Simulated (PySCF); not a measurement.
# C5H10: NMR shifts, electronic excitations and K edges in gas and solvents, part 2 of 2

PySCF 2.14.0. Atoms count from 0. Earlier steps stand in the parts before.

## Step 8: Excited states and response: B3LYP/def2-SVPD

The job: settings as JSON, then the geometry in Å.

```
{"job": {"kind": "uv", "xc": "B3LYP", "basis": "def2-SVPD", "dynamic": true, "nstates": 6, "ntriplets": 0}, "charge": 0, "multiplicity": 1}
C     -2.066281    -0.348467     0.204703
C     -0.920553     0.572160    -0.187893
C      0.349219    -0.172172    -0.517648
C      1.288261    -0.587005     0.577465
C      1.686087     0.492299    -0.387905
H     -2.978490     0.217897     0.447068
H     -2.314893    -1.045156    -0.611821
H     -1.801882    -0.955828     1.084745
H     -1.216394     1.190279    -1.053769
H     -0.713930     1.282739     0.631674
H      0.249254    -0.881555    -1.348131
H      1.783898    -1.558839     0.507796
H      1.035653    -0.288765     1.599852
H      2.455973     0.268380    -1.130948
H      1.707507     1.523449    -0.022308
```

Method: TDDFT B3LYP/def2-SVPD, vertical, gas phase, core orbitals frozen in the response.

Output:

```text
coarse grid: 11632 points
cycle   1  E = -196.3088427441  dE =  3.571e-01  |g| = 4.074e-01  |ddm| = 5.749e+00
cycle   2  E = -196.2847849136  dE =  2.406e-02  |g| = 5.144e-01  |ddm| = 1.269e+00
cycle   3  E = -196.3576226623  dE = -7.284e-02  |g| = 3.287e-02  |ddm| = 6.945e-01
cycle   4  E = -196.3577813607  dE = -1.587e-04  |g| = 2.041e-02  |ddm| = 1.150e-01
cycle   5  E = -196.3578793372  dE = -9.798e-05  |g| = 4.528e-03  |ddm| = 3.774e-02
cycle   6  E = -196.3578841873  dE = -4.850e-06  |g| = 7.019e-04  |ddm| = 9.974e-03
final grid: 109760 points
cycle   7  E = -196.3982264532  dE = -4.549e-05  |g| = 5.187e-03  |ddm| = 1.662e-01
cycle   8  E = -196.3982222368  dE =  4.216e-06  |g| = 6.565e-03  |ddm| = 1.790e-02
cycle   9  E = -196.3982337924  dE = -1.156e-05  |g| = 2.718e-04  |ddm| = 8.947e-03
cycle  10  E = -196.3982338031  dE = -1.071e-08  |g| = 1.829e-04  |ddm| = 9.511e-04
cycle  11  E = -196.3982338112  dE = -8.057e-09  |g| = 2.388e-05  |ddm| = 3.080e-04
cycle  12  E = -196.3982338113  dE = -1.281e-10  |g| = 6.846e-06  |ddm| = 7.310e-05
converged SCF energy = -196.3982338113

Static polarisability (au): isotropic 60.664, principal 54.473 58.797 68.722

Singlet excitations
state   eV       nm        f      main configurations
  1   7.4461    166.5   0.01245   H->L 0.94
  2   7.7160    160.7   0.00026   H-1->L 0.90
  3   7.8121    158.7   0.00493   H->L+2 0.96
  4   7.8546    157.8   0.04875   H->L+1 0.95
  5   8.0650    153.7   0.00223   H->L+3 0.93
  6   8.0867    153.3   0.00814   H-1->L+2 0.92
```

Wall time 23 s (1 thread, shared host).

Frontier orbitals and where they lie:

```csv
orbital,eV,atoms
HOMO−3,-9.48,"C0 27 %, C1 19 %, H7 13 %"
HOMO−2,-9.12,"C1 24 %, C2 21 %, C0 13 %"
HOMO−1,-7.99,"C4 32 %, C3 29 %, C2 14 %"
HOMO,-7.72,"C2 32 %, C3 20 %, C4 17 %"
LUMO,0.65,"C0 19 %, C1 11 %, C3 10 %"
LUMO+1,1.02,"C4 22 %, H13 14 %, H14 13 %"
LUMO+2,1.13,"H10 22 %, H9 13 %, C2 10 %"
```

With each of the 6 states as a Gaussian band of 0.4 eV half-width at 1/e, the curve within the window shown has maxima at 158 nm (ε 2,700) L/(mol cm). Beyond the last state computed it falls off for lack of states. The curve at chosen wavelengths:

```tsv
nm	ε (L/mol/cm)
148	599
149	807
151	1315
152	1594
153	1870
155	2345
156	2513
157	2620
159	2640
160	2559
161	2429
163	2071
164	1867
165	1659
166	1457
168	1088
169	927
170	782
172	542
173	445
174	362
176	232
177	182
178	142
180	83
181	62
```

Further results of this job:

```csv
property,computed
dipole moment (D),0.11
polarisability (Å³),8.99
HOMO–LUMO gap (eV),8.37
−ε(HOMO) (eV),7.72
C6 with itself (au),1600
```

## Step 9: Ultraviolet spectrum: B3LYP/def2-SVPD in acetonitrile

Settings changed since step 8:

```diff
@@ -1,2 +1,2 @@
-{"job": {"kind": "uv", "xc": "B3LYP", "basis": "def2-SVPD", "dynamic": true, "nstates": 6, "ntriplets": 0}, "charge": 0, "multiplicity": 1}
+{"job": {"kind": "uv", "xc": "B3LYP", "basis": "def2-SVPD", "solvent": "acetonitrile", "nstates": 6, "ntriplets": 0}, "charge": 0, "multiplicity": 1}
 C     -2.066281    -0.348467     0.204703
```

Method: TDDFT B3LYP/def2-SVPD, vertical, IEF-PCM acetonitrile (non-equilibrium linear response), core orbitals frozen in the response.

Output:

```text
coarse grid: 11632 points
cycle   1  E = -196.3123617012  dE =  3.541e-01  |g| = 4.003e-01  |ddm| = 5.738e+00
cycle   2  E = -196.2932759885  dE =  1.909e-02  |g| = 4.898e-01  |ddm| = 1.252e+00
cycle   3  E = -196.3593444336  dE = -6.607e-02  |g| = 2.678e-02  |ddm| = 6.822e-01
cycle   4  E = -196.3594443699  dE = -9.994e-05  |g| = 1.677e-02  |ddm| = 9.300e-02
cycle   5  E = -196.3595095854  dE = -6.522e-05  |g| = 3.984e-03  |ddm| = 3.047e-02
cycle   6  E = -196.3595134329  dE = -3.848e-06  |g| = 3.443e-04  |ddm| = 7.642e-03
final grid: 109760 points
cycle   7  E = -196.3998418072  dE = -4.599e-05  |g| = 5.077e-03  |ddm| = 1.656e-01
cycle   8  E = -196.3998384015  dE =  3.406e-06  |g| = 6.243e-03  |ddm| = 1.817e-02
cycle   9  E = -196.3998488801  dE = -1.048e-05  |g| = 2.241e-04  |ddm| = 8.729e-03
cycle  10  E = -196.3998488861  dE = -5.985e-09  |g| = 1.662e-04  |ddm| = 8.313e-04
cycle  11  E = -196.3998488927  dE = -6.641e-09  |g| = 2.018e-05  |ddm| = 2.752e-04
cycle  12  E = -196.3998488928  dE = -9.555e-11  |g| = 3.688e-06  |ddm| = 5.920e-05
converged SCF energy = -196.3998488928

Static polarisability (au): isotropic 81.322, principal 76.007 81.127 86.834

Singlet excitations
state   eV       nm        f      main configurations
  1   7.4934    165.5   0.01639   H->L 0.93
  2   7.7756    159.5   0.00124   H-1->L 0.88
  3   7.8488    158.0   0.05975   H->L+1 0.94
  4   7.8918    157.1   0.00685   H->L+2 0.97
  5   8.0606    153.8   0.00466   H->L+3 0.96
  6   8.1283    152.5   0.03809   H-1->L+1 0.87
```

It took 23 s on 1 thread, shared host.

In short: HOMO -7.63 eV, LUMO 0.78 eV; lowest singlet 7.49 eV.

## Step 10: Ultraviolet spectrum: B3LYP/def2-SVPD in chloroform

Settings changed since step 9:

```diff
@@ -1,2 +1,2 @@
-{"job": {"kind": "uv", "xc": "B3LYP", "basis": "def2-SVPD", "solvent": "acetonitrile", "nstates": 6, "ntriplets": 0}, "charge": 0, "multiplicity": 1}
+{"job": {"kind": "uv", "xc": "B3LYP", "basis": "def2-SVPD", "solvent": "chloroform", "nstates": 6, "ntriplets": 0}, "charge": 0, "multiplicity": 1}
 C     -2.066281    -0.348467     0.204703
```

Method: TDDFT B3LYP/def2-SVPD, vertical, IEF-PCM chloroform (non-equilibrium linear response), core orbitals frozen in the response.

Output:

```text
coarse grid: 11632 points
cycle   1  E = -196.3114051854  dE =  3.549e-01  |g| = 4.021e-01  |ddm| = 5.741e+00
cycle   2  E = -196.2910322731  dE =  2.037e-02  |g| = 4.962e-01  |ddm| = 1.251e+00
cycle   3  E = -196.3588478192  dE = -6.782e-02  |g| = 2.834e-02  |ddm| = 6.850e-01
cycle   4  E = -196.3589610950  dE = -1.133e-04  |g| = 1.772e-02  |ddm| = 9.834e-02
cycle   5  E = -196.3590341386  dE = -7.304e-05  |g| = 4.125e-03  |ddm| = 3.221e-02
cycle   6  E = -196.3590382453  dE = -4.107e-06  |g| = 4.237e-04  |ddm| = 8.251e-03
final grid: 109760 points
cycle   7  E = -196.3993707593  dE = -4.586e-05  |g| = 5.101e-03  |ddm| = 1.658e-01
cycle   8  E = -196.3993671465  dE =  3.613e-06  |g| = 6.322e-03  |ddm| = 1.802e-02
cycle   9  E = -196.3993778854  dE = -1.074e-05  |g| = 2.381e-04  |ddm| = 8.774e-03
cycle  10  E = -196.3993778926  dE = -7.220e-09  |g| = 1.708e-04  |ddm| = 8.564e-04
cycle  11  E = -196.3993778996  dE = -7.013e-09  |g| = 2.108e-05  |ddm| = 2.820e-04
cycle  12  E = -196.3993778997  dE = -1.031e-10  |g| = 4.391e-06  |ddm| = 6.353e-05
converged SCF energy = -196.3993778997

Static polarisability (au): isotropic 74.611, principal 68.460 73.663 81.708

Singlet excitations
state   eV       nm        f      main configurations
  1   7.4749    165.9   0.01696   H->L 0.94
  2   7.7543    159.9   0.00078   H-1->L 0.89
  3   7.8447    158.0   0.06328   H->L+1 0.94
  4   7.8629    157.7   0.00745   H->L+2 0.96
  5   8.0554    153.9   0.00427   H->L+3 0.96
  6   8.1199    152.7   0.03709   H-1->L+1 0.80, H-1->L+2 0.12
```

Wall time 21 s (1 thread, shared host).

Key values: HOMO -7.64 eV, LUMO 0.76 eV; lowest singlet 7.47 eV.

## Step 11: Core excitations: BHandHLYP/aug-pcX-1+pcseg-1

Settings changed since step 10:

```diff
@@ -1,2 +1,2 @@
-{"job": {"kind": "uv", "xc": "B3LYP", "basis": "def2-SVPD", "solvent": "chloroform", "nstates": 6, "ntriplets": 0}, "charge": 0, "multiplicity": 1}
+{"job": {"kind": "xas", "xc": "BHandHLYP", "basis": {"default": "aug-pcX-1", "H": "pcseg-1"}}, "charge": 0, "multiplicity": 1}
 C     -2.066281    -0.348467     0.204703
```

Level: core-valence-separated TDA BHandHLYP/aug-pcX-1 H:pcseg-1, K edges, non-relativistic, gas phase.

Output:

```text
coarse grid: 11632 points
cycle   1  E = -196.3023571489  dE =  6.065e-01  |g| = 2.903e-01  |ddm| = 4.106e+00
cycle   2  E = -196.3184316544  dE = -1.607e-02  |g| = 1.884e-01  |ddm| = 7.003e-01
cycle   3  E = -196.3271147134  dE = -8.683e-03  |g| = 4.425e-02  |ddm| = 3.027e-01
cycle   4  E = -196.3275964714  dE = -4.818e-04  |g| = 9.016e-03  |ddm| = 6.805e-02
cycle   5  E = -196.3276135013  dE = -1.703e-05  |g| = 2.683e-03  |ddm| = 1.386e-02
cycle   6  E = -196.3276151905  dE = -1.689e-06  |g| = 2.982e-04  |ddm| = 3.684e-03
final grid: 109760 points
cycle   7  E = -196.3645589113  dE = -6.547e-05  |g| = 3.048e-03  |ddm| = 5.484e-02
cycle   8  E = -196.3645595109  dE = -5.996e-07  |g| = 2.399e-03  |ddm| = 8.094e-03
cycle   9  E = -196.3645609284  dE = -1.417e-06  |g| = 2.296e-04  |ddm| = 3.186e-03
cycle  10  E = -196.3645609414  dE = -1.304e-08  |g| = 9.236e-05  |ddm| = 5.337e-04
cycle  11  E = -196.3645609434  dE = -1.950e-09  |g| = 1.355e-05  |ddm| = 1.244e-04
cycle  12  E = -196.3645609435  dE = -6.747e-11  |g| = 3.804e-06  |ddm| = 4.266e-05
converged SCF energy = -196.3645609435

C K edge
   eV          f      from atoms
  285.246   0.00831   C0
  285.592   0.01739   C1
  285.658   0.00966   C4
  285.675   0.00963   C3
  285.737   0.01632   C2
  285.893   0.00330   C4 C3
  285.907   0.03687   C3 C4
  285.911   0.02752   C0
  285.990   0.01383   C0 C1
  286.003   0.03956   C1 C0
  286.443   0.00949   C3
  286.472   0.00876   C4
  286.532   0.00226   C1
  286.585   0.00471   C0
  286.706   0.00629   C2
  286.776   0.01063   C2
  286.816   0.00939   C3
  286.825   0.00238   C2 C4
  286.828   0.00183   C4 C2
  286.905   0.00219   C1
  286.930   0.02127   C3
  286.983   0.03093   C2
  287.095   0.03987   C4
  287.163   0.00540   C0
```

Wall time 19 s (1 thread, shared host).

## Step 12: Comparing the runs: NMR shifts

Shifts (ppm) of some atoms, chosen among heavy atoms and hydrogens apart, means over like atoms, with basis size and wall time:

```csv
run,C1,C0,C2,C3,H8,H10,H12,functions,time
PBE0/pcSseg-1 in acetonitrile,31.6,16.1,14.6,6.0,1.06,0.51,0.02,135,19 s
PBE0/pcSseg-1 in chloroform,31.5,16.0,14.5,6.0,1.05,0.48,0.00,135,14 s
PBE0/pcSseg-1 in dimethylsulfoxide,31.6,16.1,14.6,6.0,1.06,0.51,0.02,135,14 s
WP04/pcSseg-1 in chloroform,32.6,17.6,16.0,7.5,1.04,0.48,0.08,135,15 s
wB97X-D/pcSseg-1 in chloroform,30.7,16.2,14.2,6.1,1.01,0.46,0.02,135,18 s
measured,–,–,12.8,4.1,–,–,–,–,–
```

Measured: solution, not stated per compound (mostly CDCl3 or CCl4); Pretsch, Buehlmann, Badertscher, Structure Determination of Organic Compounds, 4th ed. (2009).

## Step 13: Run by run: electronic excitations

Excitations and ground-state properties, with basis size and wall time:

```csv
run,lowest singlet (eV),brightest (eV),f,gap (eV),α (Å³),μ (D),functions,time
B3LYP/def2-SVPD,7.45,7.85,0.049,8.37,8.99,0.11,180,23 s
B3LYP/def2-SVPD in acetonitrile,7.49,7.85,0.060,8.41,12.05,0.15,180,23 s
B3LYP/def2-SVPD in chloroform,7.47,7.84,0.063,8.40,11.06,0.14,180,21 s
```

The continuum's effect on the ground state:

```csv
solvent,ε,polarisation energy (Eh),μ (D)
chloroform,4.71,-0.0012,0.14
acetonitrile,35.69,-0.0017,0.15
```

## Step 14: Results

What follows sums up all 2 parts.

```
                                                                             quantity                                                  value
                                                                          point group                                                     C1
                                                 rotational constants (main isotopes)                                  11.95, 3.11, 2.81 GHz
¹³C shifts against TMS (PBE0/pcSseg-1, acetonitrile, means over atoms taken as alike)                              31.6, 16.1, 14.6, 6.0 ppm
 ¹H shifts against TMS (PBE0/pcSseg-1, acetonitrile, means over atoms taken as alike)                       1.06, 1.03, 0.51, 0.44, 0.02 ppm
                                             measured, and computed on the same scale                     C2 δ 12.8, 14.6; C3 δ 4.1, 6.0 ppm
                                                     lowest singlet (B3LYP/def2-SVPD)                            7.45 eV (167 nm), f = 0.012
                                             brightest single state of those computed                            state 4, 7.85 eV, f = 0.049
                                                                             C K edge  first line 285.25 eV, strongest 287.10 eV (f = 0.040)
                                        range of the shift of C2 (PBE0/pcSseg-1 runs)                                       14.5 to 14.6 ppm
                                                          range of the lowest singlet                                        7.45 to 7.49 eV
```

The optimisation took 3 steps and gained 0.039 eV; among the close pairs (by a distance rule), C3–H12 changed most, from 1.080 to 1.095 Å. At PBE0/pcSseg-1: The largest span, 76 ppm, is at C2, where the paramagnetic term is -79 ppm. Vibration and temperature are missing from the calculation, and it holds one conformer, so part of the miss against the measured shifts is not the functional's. The lowest singlet, at 7.45 eV, is HOMO→LUMO 0.94 and is weak; of the 6 states computed, the strongest absorption comes from state 4 at 7.85 eV. States above −ε(HOMO) lie where TDDFT describes them poorly and they hang on the basis; the brightest is among them. At the C edge the strongest single line lifts a 1s electron of C4 into several orbitals, led by LUMO+22 (weight 0.15), 1.8 eV above the first line. Absolute edge energies from this method are off by several eV; spacings are better. At one level, PBE0/pcSseg-1: Across the 3 runs the shift of C2 moves most, between 14.5 (PBE0/pcSseg-1 in chloroform) and 14.6 ppm (PBE0/pcSseg-1 in dimethylsulfoxide). The lowest singlet runs from 7.45 eV (B3LYP/def2-SVPD) to 7.49 eV (B3LYP/def2-SVPD in acetonitrile), while the orbital gap spans 8.37 to 8.41 eV. The lowest state need not be the same one in every run. The continuum holds electrostatics alone: no hydrogen bonds to the solvent, and the gas-phase geometry is kept.
